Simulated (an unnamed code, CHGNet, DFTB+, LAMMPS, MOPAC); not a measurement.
**Cubic BN, elastic constant C12**

Reference value: 190 GPa (measured, temperature not stated, no zero-point or thermal correction; as tabulated in Råsander and Moram (2015), arXiv:1505.02379).

```csv
level (code),value (GPa),cell (Å³/atom),difference (%)
ExTeP BN.extep (LAMMPS),285,5.63,+50
Tersoff BNC.tersoff (LAMMPS),382,5.33,+101
DFTB cp2k-nonscc (DFTB+),76.3,6.34,-60
PM7 semi-empirical Hartree-Fock (MOPAC) (MOPAC),327,6.47,+72
CHGNet-r²SCAN (CHGNet),314,5.89,+65
LDA (unnamed code),192,5.74,+1.1
PBE (unnamed code),169,5.95,-11.1
PBEsol (unnamed code),182,5.86,-4.2
PBE-D3(BJ) (unnamed code),175,5.86,-7.9
r²SCAN (unnamed code),176,5.88,-7.4
HSE06 (unnamed code),186,5.81,-2.1
PBE0 (unnamed code),186,5.82,-2.1
```

Leaving aside ExTeP BN.extep, Tersoff BNC.tersoff, which can be fitted to such values or carry a doubt: The reference's temperature isn't stated, so close values are not ranked against it. Off by more than 25 % (a bound picked here): DFTB cp2k-nonscc (-60 %), PM7 semi-empirical Hartree-Fock (MOPAC) (+72 %), CHGNet-r²SCAN (+65 %).

The reference has no zero-point or thermal correction, while the calculations are for a static lattice, so the differences are not the levels' errors alone.  Tersoff BNC.tersoff: the potential file covers more elements than this solid holds. DFTB cp2k-nonscc: this tight-binding set is not self-consistent in the charges. PM7 semi-empirical Hartree-Fock (MOPAC): the method was fitted mainly to molecules. PM7 semi-empirical Hartree-Fock (MOPAC): the run uses a supercell at the zone centre in place of a k mesh. PBE-D3(BJ): the dispersion coefficients are held fixed in the derivatives. Each level is taken at its own relaxed cell. Cutoffs and k meshes differ between the levels. The unnamed code's density-functional and Hartree–Fock values are scalar-relativistic unless marked +SOC, with PAW data made under PBE.

Empirical potentials (ExTeP BN.extep, Tersoff BNC.tersoff) are fitted to chosen data, which need not cover the solid at hand: agreement can be built in, and what lay outside the fit can be far off. Machine-learned potentials (CHGNet-r²SCAN) are trained on DFT data, which may include these solids.

Differences are worked out from the printed values.

The unnamed code is a quantum-chemistry and plane-wave program.
